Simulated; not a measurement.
**Question.** BaS (rock salt, Fm-3m) is relaxed with DFT-PBE with PAW potentials. What lattice parameters of the conventional cell result?

**Answer.** a = 6.429 Å.

**Question.** Is it a metal or does it have a gap at this level?

**Answer.** A gap of 2.23 eV, indirect.

Measured, for comparison: gap (eV) 3.88 [optical gap; below room temperature; 113 K; as given in M J Lucero, T M Henderson, G E Scuseria, Journal of Physics Condensed Matter (2012), arXiv:1111.4515] against 2.23 (no spin–orbit coupling); a (Å) 6.389 [room temperature; as given in M J Lucero, T M Henderson, G E Scuseria, Journal of Physics Condensed Matter (2012), arXiv:1111.4515] against 6.429. The calculation is for a static lattice.

The cell was relaxed with PBE under the symmetry of its start. Spin–orbit coupling is left out wherever it is not named.

Potentials: the later of the program's two PAW sets.
